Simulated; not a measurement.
Task: SrTe (rock salt, Fm-3m) is relaxed with DFT-LDA with PAW potentials. What lattice parameters of the conventional cell result?

Result: a = 6.526 Å.

Task: Is it a metal or does it have a gap at this level?

Result: A gap of 1.44 eV, indirect.

Measured, for comparison: a (Å) 6.659 [temperature not stated; as given in S. C. Rakesh Roshan, N. Yedukondalu, Rajmohan Muthaiah et al., ACS Applied Energy Materials (2021), arXiv:2110.13857] against 6.526. The calculation is for a static lattice.

Symmetry was held in the LDA relaxation. Scalar-relativistic: spin–orbit coupling is off unless named, which matters more the heavier the elements.

Potentials: the later of the program's two PAW sets.
